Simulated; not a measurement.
# B2H4O: Born-Oppenheimer dynamics

Aim: follow B2H4O for 50 steps with a Langevin thermostat (500 K) and see how far bonds stretch and how energy moves between motion and potential.

Method: PBE/def2-SVP with D4 dispersion; program: unnamed code, Gaussian basis.

1 further run of the same task is left out (it didn't finish).

## (1) The geometry

An earlier PBE0-D4 in a triple-zeta def2 set relaxation fixed the geometry.

7 atoms, charge 0, spin multiplicity 1.

Atoms are counted from 1 here; the program's logs count them from 0.

Bond lengths: B1–B2 1.671 Å, B1–H4 1.200 Å, B1–H5 1.200 Å, B2–O3 1.357 Å, B2–H6 1.214 Å, O3–H7 0.960 Å. Angles: B2–B1–H4 122.0°, B2–B1–H5 122.0°, H4–B1–H5 115.8°, B1–B2–O3 123.3°, B1–B2–H6 118.1°, O3–B2–H6 118.6°, B2–O3–H7 113.4°.

## (2) The run

Contents of in.yaml:

```yaml
crystal:
  periodic: [false, false, false]
  atoms:
    - {symbol: B, position_ang: [-1.002971, 0.182913, -0.642538]}
    - {symbol: B, position_ang: [0.324573, 0.033139, 0.360837]}
    - {symbol: O, position_ang: [1.391762, -0.754733, 0.073514]}
    - {symbol: H, position_ang: [-1.975391, -0.508287, -0.516977]}
    - {symbol: H, position_ang: [-1.080944, 1.050077, -1.467807]}
    - {symbol: H, position_ang: [0.330014, 0.663048, 1.398386]}
    - {symbol: H, position_ang: [2.074156, -0.734258, 0.748986]}
basis:
  gaussian: {orbitals: def2-SVP}
hamiltonian: {xc: {name: PBE}, dispersion: d4}
md: {timestep: 1 fs, n_steps: 50, ensemble: nvt_langevin, temperature: 500, initial_velocities: maxwell_boltzmann, friction: 0.01, seed: 80}
```

Command:

```console
$ dft run in.yaml --threads 2 --pin off --events-out ev --progress --plain --max-ram 4352MiB
```

Log, shortened:

```text
Functional definition: PBE
  name "PBE"
  cite "Perdew, Burke & Ernzerhof, Phys. Rev. Lett. 77, 3865 (1996) doi:10.1103/PhysRevLett.77.3865"
  parent pbe
[...]
683 factors; their error is unknown
[...]
mean field -3457.06771848 eV, -127.0448953693 hartree, gradient 1.6e-5 eV, S^2 0.000000; 0 other end points of the search recorded, 0 dependent functions left out
[...]
reference -3457.06775018 eV, -127.0448965346 hartree; 11, 11 occupied and 51, 51 virtual orbitals, 683 factors
md step     0: t =     0.00 fs  T =   428.6 K  F+E_penalty+E_count = -3457.14024922 eV  E_kin = 0.387780 eV  (24 SCF iters)
[...]
md step    12: t =    12.00 fs  T =   164.1 K  F+E_penalty+E_count = -3456.86023656 eV  E_kin = 0.148471 eV  (27 SCF iters, 3 dispersion substeps)
[...]
md step    24: t =    24.00 fs  T =   311.2 K  F+E_penalty+E_count = -3456.96907828 eV  E_kin = 0.281538 eV  (27 SCF iters, 3 dispersion substeps)
[...]
md step    36: t =    36.00 fs  T =   282.0 K  F+E_penalty+E_count = -3456.93137449 eV  E_kin = 0.255158 eV  (26 SCF iters, 3 dispersion substeps)
[...]
md step    48: t =    48.00 fs  T =   393.5 K  F+E_penalty+E_count = -3456.98194611 eV  E_kin = 0.356063 eV  (26 SCF iters, 3 dispersion substeps)
[...]
md step    49: t =    49.00 fs  T =   388.8 K  F+E_penalty+E_count = -3457.01012613 eV  E_kin = 0.351833 eV  (26 SCF iters, 3 dispersion substeps)
[...]
md step    50: t =    50.00 fs  T =   360.8 K  F+E_penalty+E_count = -3457.00062403 eV  E_kin = 0.326420 eV  (25 SCF iters, 3 dispersion substeps)
Total energy: -3457.00065589 eV, -127.0424308647 hartree
Atom 0 at    -1.079147     0.106884    -0.606235 Å, force     1.060112     0.354536    -0.136873 eV/Å
Atom 1 at     0.304273    -0.210743     0.357584 Å, force    -1.590933     1.077373     0.119292 eV/Å
Atom 2 at     1.351618    -0.973211     0.087271 Å, force     0.779448    -1.347776    -1.346161 eV/Å
Atom 3 at    -2.026328    -0.610615    -0.356553 Å, force    -0.312229     0.079668    -0.148343 eV/Å
Atom 4 at    -1.154019     1.043227    -1.435625 Å, force    -0.191437    -0.545873     0.505750 eV/Å
Atom 5 at     0.277554     0.284167     1.472979 Å, force    -0.276171     0.232966     0.424095 eV/Å
Atom 6 at     1.865107    -1.256890     0.845780 Å, force     0.531210     0.149104     0.582241 eV/Å
Dipole moment:     0.233909    -0.142710     0.242092 e Å
```

Wall time 28 s (2 threads of Arm Neoverse V2, shared host).

## (3) The trajectory

Every 4 steps, with energies from the start:

```tsv
time (fs)	T (K)	potential (meV)	B2–H6 (Å)
0.0	429	0.0	1.214
4.0	247	181.0	1.338
8.0	268	231.7	1.259
12.0	164	280.0	1.171
16.0	200	189.3	1.279
20.0	257	151.2	1.287
24.0	311	171.2	1.185
28.0	355	116.2	1.222
32.0	322	170.5	1.306
36.0	282	208.9	1.233
40.0	346	200.2	1.203
44.0	433	111.8	1.289
48.0	394	158.3	1.272
```

Positions (Å) and forces (eV/Å) at 50.0 fs:

```xyz
7

B    -1.079    0.107   -0.606    1.060    0.355   -0.137
B     0.304   -0.211    0.358   -1.591    1.077    0.119
O     1.352   -0.973    0.087    0.779   -1.348   -1.346
H    -2.026   -0.611   -0.357   -0.312    0.080   -0.148
H    -1.154    1.043   -1.436   -0.191   -0.546    0.506
H     0.278    0.284    1.473   -0.276    0.233    0.424
H     1.865   -1.257    0.846    0.531    0.149    0.582
```

## (4) Outcome

| quantity | value |
| --- | --- |
| length | 50 steps of 1.0 fs |
| temperature, first and last frame | 429, 361 K |
| temperature, second half | mean 346 K, from 258 to 471 K |
| swing of the potential | 303 meV |
| range of B2–H6 | 1.167 to 1.339 Å |

**Reading.** The temperature starts at 429 K and ranges from 154 to 471 K; in so small a system it swings widely. The first value differs from the one set because the log counts other degrees of freedom than the draw of velocities did. B2–H6 swings most, by 0.17 Å; no bond breaks. A run of 50 fs gives no averages.
